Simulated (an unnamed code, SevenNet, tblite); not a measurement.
How well does each level of theory give the bulk modulus B0 of zinc-blende AlSb?

Reference value: 58.2 GPa (measured, temperature not stated, no zero-point or thermal correction; as tabulated in Toher et al. (2017), arXiv:1611.05714).

| level (code) | value (GPa) | cell (Å³/atom) |
|---|---|---|
| GFN1-xTB (tblite) | 72.6 | 26.01 |
| SevenNet-0 | 49.9 | 30.23 |
| LDA (unnamed code) | 56.4 | 28.47 |
| BLYP (unnamed code) | … | 31.50 |
| PBE (unnamed code) | … | 30.15 |
| RPBE (unnamed code) | 46.0 | 30.92 |
| rVV10 (unnamed code) | 48.4 | 30.49 |
| r²SCAN (unnamed code) | 55.7 | 29.46 |
| r²SCAN+SOC (unnamed code) | 55.6 | 29.46 |
| HSE06 (unnamed code) | 56.3 | 29.35 |
| PBE0-D3(BJ) (unnamed code) | … | 28.24 |
| Hartree–Fock (unnamed code) | … | 30.44 |

Q: Complete the blanks.

A: 
- BLYP (unnamed code), value (GPa): 42.2
- PBE (unnamed code), value (GPa): 49.3
- PBE0-D3(BJ) (unnamed code), value (GPa): 62.5
- Hartree–Fock (unnamed code), value (GPa): 60.3

Differences against the reference: GFN1-xTB +25 %, SevenNet-0 -14.3 %, LDA -3.1 %, BLYP -27 %, PBE -15.3 %, RPBE -21 %, rVV10 -16.8 %, r²SCAN -4.3 %, r²SCAN+SOC -4.5 %, HSE06 -3.3 %, PBE0-D3(BJ) +7.4 %, Hartree–Fock +3.6 %.

The reference's temperature isn't stated, so close values are not ranked against it. Off by more than 20 %, or 28 % on the side where a correction would as a rule narrow the miss (bounds picked here): BLYP (-27 %), RPBE (-21 %).

The reference isn't brought to a static lattice, while the calculations are for one, so the differences are not the levels' errors alone. A static lattice is as a rule stiffer than a warm one, by over a tenth in soft solids.  GFN1-xTB: the method was fitted mainly to molecules. GFN1-xTB: the run uses a supercell at the zone centre in place of a k mesh. Each level is taken at its own relaxed cell. Cutoffs and k meshes differ between the levels. The unnamed code's density-functional and Hartree–Fock values are scalar-relativistic unless marked +SOC, with PAW data made under PBE.

Machine-learned potentials (SevenNet-0) are trained on DFT data: a solid inside that data is no test of them.

Differences are worked out from the printed values.
